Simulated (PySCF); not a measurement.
For rock-salt KCl, PBE in PySCF (GTH pseudopotentials, Gaussian basis) gives:

| Item | Result |
|---|---|
| lattice parameter a | 6.379 Å |
| bulk modulus | 16.2 GPa |
| cohesive energy | 3.13 eV/atom |
| band gap at the measured cell (here a = 6.293 Å) | 5.18 eV |

Task: What does Hartree–Fock in PySCF (GTH pseudopotentials, Gaussian basis) give for the same quantities?

Result: 
- lattice constant a: 6.511 Å (rises by 2.1 %)
- bulk modulus: 15.3 GPa (falls by 5.6 %)
- cohesive energy: 2.64 eV/atom (falls by 0.49 eV/atom)
- band gap at the measured cell (a = 6.293 Å, not the low-temperature value below): 13.49 eV (increases by 8.31 eV)

For comparison: lattice constant a 6.248 Å (measured, low temperature, not corrected to a static lattice; as tabulated in Doll and Stoll (1997), arXiv:cond-mat/9707218); bulk modulus 19.7 GPa (measured, 4 K, not corrected to a static lattice; as tabulated in Doll and Stoll (1997), arXiv:cond-mat/9707218); cohesive energy 3.37 ± 0.007 eV/atom (measured, zero-point energy (Debye estimate) added; relative to neutral atoms; as tabulated in Doll and Stoll (1997), arXiv:cond-mat/9707218); band gap 8.5 eV (measured, temperature not stated, no zero-point or thermal correction, sources range from 8.50 to 8.70; as tabulated in Koller et al. (2013), arXiv:1304.4470).

Changes are worked out from the printed values.

Unless a cell is named, each level is at its own relaxed cell (PBE 32.45, Hartree–Fock 34.50 Å³/atom).

Density-functional gaps are differences of (generalised) Kohn–Sham levels.
